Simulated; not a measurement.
**KCl: computed property card**

KCl:
```cif
data_Cl4K4
_chemical_formula_sum 'K4 Cl4'
_space_group_name_H-M_alt 'Fm-3m'
_space_group_IT_number 225
_space_group_name_Hall '-F 4 2 3'
_cell_length_a 6.34470
_cell_length_b 6.34470
_cell_length_c 6.34470
_cell_angle_alpha 90.000
_cell_angle_beta 90.000
_cell_angle_gamma 90.000
loop_
_atom_site_label
_atom_site_type_symbol
_atom_site_symmetry_multiplicity
_atom_site_Wyckoff_symbol
_atom_site_fract_x
_atom_site_fract_y
_atom_site_fract_z
_atom_site_occupancy
K1 K 4 a 0.00000 0.00000 0.00000 1
Cl1 Cl 4 b 0.50000 0.50000 0.50000 1
```
(The calculation used a cell of 2 atoms; values per cell refer to that cell.)

Space group Fm-3m (No. 225), rock salt; conventional cell a = b = c = 6.345 Å, α = β = γ = 90.00°.

Method: plane-wave PAW HSE06. Geometry: relaxed at this level of theory. Other levels are named where they apply.

### Cell and energy

- Volume per atom: 31.93 Å³
- Density: 1.94 g/cm³

### Electronic structure

* **Band gap**: 6.41 eV (direct)
* **Valence-band maximum**: at Γ
* **Conduction-band minimum**: at Γ

### Mechanics

- Bulk modulus (Birch–Murnaghan fit): 17.2 GPa
- Pressure derivative B′: 4.9

### Charges

Bader charges: K +0.86, Cl -0.86 e

Measured values beside these (the calculation is for a static lattice, so differences also hold thermal and zero-point effects unless the basis says static lattice):

```tsv
quantity	measured	HSE06	basis and source
gap (eV)	8.50	6.41	temperature not stated; as given in David Koller, Peter Blaha, Fabien Tran, Journal of Physics Condensed Matter (2013), arXiv:1304.4470
a (Å)	6.248	6.345	0 K or low temperature; as given in Klaus Doll, Hermann Stoll, Physical review. B, Condensed matter (1997), arXiv:cond-mat/9707218
B₀ (GPa)	19.7	17.2	0 K or low temperature; 4 K; as given in Klaus Doll, Hermann Stoll, Physical review. B, Condensed matter (1997), arXiv:cond-mat/9707218
```

Symmetry was held in the HSE06 relaxation. The hybrid was solved on a coarse mesh, the path and, where they were found, the r²SCAN edge points; its band edges are the extreme levels among these.

Potentials: the later of the program's two PAW sets.
